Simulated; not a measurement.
# SiH3 (doublet): trial inputs and their diagnosis at a displaced geometry (v2)

2 inputs are run for SiH3 (doublet) as typed; the log has to tell whether the result can be used and what must change.

The runs use an electronic-structure code, Gaussian basis; the settings change from run to run.

21 further runs of the same task are left out: 10 that didn't finish, 11 set aside as unsound or not needed.

**1. The geometry**

The geometry is a PBE0/def2-TZVP stationary point (not a proven minimum) with its atoms shifted at random (size 0.100 Å).

4 atoms, charge 0, spin multiplicity 2.

Atoms are counted from 1 here; the program's logs count them from 0.

Bond lengths: Si1–H2 1.334 Å, Si1–H3 1.513 Å, Si1–H4 1.561 Å. Angles: H2–Si1–H3 112.6°, H2–Si1–H4 109.3°, H3–Si1–H4 109.5°.

**2. Try 1**

Input file in.yaml:

```yaml
crystal:
  periodic: [false, false, false]
  atoms:
    - {symbol: Si, position_ang: [0.008458, 0.003016, -0.044924]}
    - {symbol: H, position_ang: [1.258842, 0.026045, 0.419525]}
    - {symbol: H, position_ang: [-0.800944, 1.199046, 0.405255]}
    - {symbol: H, position_ang: [-0.693565, -1.309124, 0.426999]}
basis:
  gaussian: {orbitals: 6-31G}
magnetization: {spin_polarized: false, initial_magnetization: 1}
correlation: {method: sc_nevpt2, electrons: outside_noble_gas, active_space: {window: {electrons: 7, orbitals: 2}}}
scf: {lower_state_search: off}
```

Run with:

```
dft run in.yaml --threads 1 --pin off --events-out ev --progress --plain --max-ram 2393MiB
```

The log of the run:

```text
Functional definition: HF
  name "HF"
  cite "Fock, Z. Phys. 61, 126 (1930) doi:10.1007/BF01340294"
  parent pbe
  exchange = exact_x
  correlation = 0
these checks for a lower state are left out or cut short: stability, starts, cluster_reference, orbital_swaps, neighbouring_geometries, increment
236 factors; integrals over basis functions are off by at most 1.9e-4 eV
mean field evaluation 1: about -7906.0060 eV, gradient 6.9e0 eV
mean field evaluation 2: about -7906.0075 eV, gradient 6.9e0 eV
mean field evaluation 4: about -7906.3638 eV, gradient 2.1e-1 eV
mean field evaluation 8: about -7906.3645 eV, gradient 8.1e-5 eV
mean field -7906.36448306 eV, -290.5535356261 hartree, gradient 1.1e-6 eV, S^2 0.750000; 0 other end points of the search recorded, 0 dependent functions left out
reference -7906.36448306 eV, -290.5535356261 hartree; 9, 8 occupied and 10, 11 virtual orbitals, 236 factors
Error: 7 electrons in 2 orbitals form no window around the highest filled level of the reference
```

Run time: 0.09 s. Hardware: 1 thread of Intel Xeon Platinum 8488C, shared host.

**Diagnosis.** The run stopped with an error. The active window can't be built from these electrons and orbitals. Fix: choose counts that fit the spin, the electrons and the basis.

**3. Try 2**

Input file in.yaml:

```yaml
crystal:
  periodic: [false, false, false]
  atoms:
    - {symbol: Si, position_ang: [0.008458, 0.003016, -0.044924]}
    - {symbol: H, position_ang: [1.258842, 0.026045, 0.419525]}
    - {symbol: H, position_ang: [-0.800944, 1.199046, 0.405255]}
    - {symbol: H, position_ang: [-0.693565, -1.309124, 0.426999]}
basis:
  gaussian: {orbitals: def2-TZVPP}
magnetization: {spin_polarized: false, initial_magnetization: 1}
correlation: {method: ccsdtq, electrons: all, diis_vectors: 12}
accuracy: high
scf: {lower_state_search: off}
```

Same command.

The log of the run:

```text
Functional definition: HF
  name "HF"
  cite "Fock, Z. Phys. 61, 126 (1930) doi:10.1007/BF01340294"
  parent pbe
  exchange = exact_x
  correlation = 0
these checks for a lower state are left out or cut short: stability, starts, cluster_reference, orbital_swaps, neighbouring_geometries, increment
1354 factors; integrals over basis functions are off by at most 3.3e-9 eV
mean field evaluation 1: about -7907.5663 eV, gradient 9.4e0 eV
mean field evaluation 2: about -7907.5675 eV, gradient 9.4e0 eV
mean field evaluation 4: about -7908.2856 eV, gradient 7.5e-1 eV
mean field evaluation 8: about -7908.2923 eV, gradient 4.5e-2 eV
mean field -7908.29228978 eV, -290.6243812165 hartree, gradient 3.3e-8 eV, S^2 0.750000; 0 other end points of the search recorded, 0 dependent functions left out
reference -7908.29228978 eV, -290.6243812165 hartree; 9, 8 occupied and 75, 76 virtual orbitals, 1354 factors
second order -7.25550275 eV of doubles, -0.02775497 eV of singles
Error: with its amplitudes the run needs 888.38 GiB of memory by its plan, which may be too low or too high, and 2.33 GiB are given
refused for memory
```

Run time: 1.6 s. Hardware: 1 thread of Intel Xeon Platinum 8488C, shared host.

**Diagnosis.** The run was refused for memory. The method is too large for the memory allowed. To mend it, freeze cores, shrink the basis or take a lower level.

**4. Summary**

| try | level | ended | cause | time |
| --- | --- | --- | --- | --- |
| 1 | NEVPT2(7,2)/6-31G | stopped by an error | the active window can't be built from these electrons and orbitals | 0.09 s |
| 2 | CCSDTQ on ROHF/def2-TZVPP | out of memory | the method is too large for the memory allowed | 1.6 s |

1 stopped by an error, 1 out of memory.
